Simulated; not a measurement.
**Computed properties of CsPbBr3**

CsPbBr3:
```
CELL_PARAMETERS angstrom
      5.97056     0.00000     0.00000
      0.00000     5.97056     0.00000
      0.00000     0.00000     5.97056
ATOMIC_POSITIONS crystal
  Cs 0.00000 0.00000 0.00000
  Pb 0.50000 0.50000 0.50000
  Br 0.00000 0.50000 0.50000
  Br 0.50000 0.50000 0.00000
  Br 0.50000 0.00000 0.50000
```

Space group Pm-3m (No. 221), cubic perovskite; conventional cell a = b = c = 5.9706 Å, α = β = γ = 90.00°.

Method: the unnamed program at the HSE06 level (PAW). The cell and atoms are relaxed at this level. Other levels are named where they apply.

**Cell and energy**

| Item | Result |
|---|---|
| Volume per atom | 42.57 Å³ |
| Density | 4.52 g/cm³ |

**Electronic structure**

| Property | Value |
|---|---|
| Band gap | 2.34 eV (direct) |
| Valence-band maximum | at R |
| Conduction-band minimum | at R |

**Mechanics**

| Item | Result |
|---|---|
| Bulk modulus (Birch–Murnaghan fit) | 198 kbar |
| Pressure derivative B′ | 4.7 |

**Charges**

| Property | Result |
|---|---|
| Bader charges | Cs +0.90, Pb +1.23, Br -0.71 e |

Measured values beside these (the calculation is for a static lattice, so differences also hold thermal and zero-point effects unless the basis says static lattice):

| quantity | measured | HSE06 | basis and source |
|---|---|---|---|
| a (Å) | 5.874 | 5.971 | high temperature; as given in Roberto L. Moreira, Anderson Dias, Journal of Physics and Chemistry of Solids (2007), arXiv:cond-mat/0703451 |

This is a known high-temperature phase of the composition, computed here at zero pressure and temperature. Symmetry was held in the HSE06 relaxation; its stability against distortions is not shown here. The hybrid was solved on a coarse mesh, the path and, where they were found, the r²SCAN edge points; its band edges are the extreme levels among these. Spin–orbit coupling is left out wherever it is not named.

Potentials: the later of the program's two PAW sets.
